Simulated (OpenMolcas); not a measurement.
# C2H2O (ethenone) at BLYP/def2-SVPD

We compute a single-point energy of C2H2O (ethenone). 

The results are computed with OpenMolcas 26.06.

5 further runs of the same task are left out: 5 set aside as unsound or not needed.

**The experiment to reproduce.**

From NIST CCCBDB, for the gas: dipole moment 1.42 D.

The runs below are set against these values where they give the same quantity.

### Step 1. Starting point

The species is C2H2O (5 atoms), meant as a singlet with charge 0. SMILES: `C=C=O`. The coordinates come from a PBE0-D4/def2-TZVP relaxation.

Bond lengths: C1–C2 1.307 Å, C2–O3 1.156 Å, C1–H4 1.080 Å, C1–H5 1.080 Å. Angles: C1–C2–O3 180.0°, C2–C1–H4 119.5°, C2–C1–H5 119.5°, H4–C1–H5 121.1°.

### Step 2. The energy at BLYP/def2-SVPD

job.input

```
&GATEWAY
BasLib=$CurrDir
Coord
5
bohr
C     -0.68370291     0.52723359    -0.51154886
C      1.01157039    -0.81220429     0.68502572
O      2.51144602    -1.99744051     1.74365030
H     -2.27541923    -0.41063749    -1.37779932
H     -0.46959694     2.55377588    -0.61756250
Basis=def2-SVPD
Group=NoSym
&SEWARD
&SCF
KSDFT=BLYP
Thresholds=1e-11 1e-08 1e-08 1e-07
PrOrbitals=0
```

The basis set def2-SVPD is read from a file made from the Basis Set Exchange's data (not shown).

On the command line:

```console
$ export MOLCAS_MEM=1860
$ pymolcas job.input > job.log
```

The log of the run:

```text
--- Start Module: gateway ---
[...]
--- Stop Module: gateway /rc=_RC_ALL_IS_WELL_ ---
--- Start Module: seward ---
[...]
      Basis functions           79
--- Stop Module: seward /rc=_RC_ALL_IS_WELL_ ---
[...]
--- Start Module: scf ---
[...]
       Convergence after  17 Iterations
[...]
::    Total KS-DFT energy                            -152.4611900616
[...]
      Total spin, S                                     0.0000000000
[...]
      Total electronic charge=   22.000000
      Total            charge=   -0.000000
[...]
      Dipole Moment (debye):
      Origin of the operator (angstrom)=    0.5207   -0.4183    0.3522
                   X= -9.9070E-01               Y=  7.8287E-01               Z= -6.9919E-01           Total=  1.4433E+00
      Quadrupole Moment (debye*angstrom):
[...]
--- Stop Module: scf /rc=_RC_ALL_IS_WELL_ ---
[...]
```

Run time: 8.7 s. Hardware: 1 thread of Intel Xeon Platinum 8488C (Sapphire Rapids), shared host; peak memory 0.44 GiB.

### Step 3. What came out

Level: BLYP/def2-SVPD.

| quantity | value |
| --- | --- |
| total energy | -152.46119 Eh |
| dipole moment | 1.44 D |
| HOMO energy | -5.78 eV |
| LUMO energy | -2.04 eV |
| HOMO–LUMO gap | 3.75 eV |

In words: Mulliken charges run from -0.28 on O3 to +0.43 on C2; in a basis this large or diffuse they mean little. Experiment gives 1.42 D for the dipole moment (NIST CCCBDB), so the computed value is 0.02 D (1.6 %) too high.
